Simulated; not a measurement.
Question: Rb (bcc (W type), Im-3m) is relaxed with the unnamed program at the PBE level (PAW). What lattice parameters of the conventional cell result?

Answer: a = 5.671 Å.

Measured, for comparison: a (Å) 5.576 [static lattice; 0 K; as given in Gábor I. Csonka, John P. Perdew, Adrienn Ruzsinszky et al., Physical Review B (2009), arXiv:0903.4037] against 5.671. The calculation is for a static lattice.

The PBE relaxation kept the symmetry of its start.

Potentials: the earlier of the program's two PAW sets.
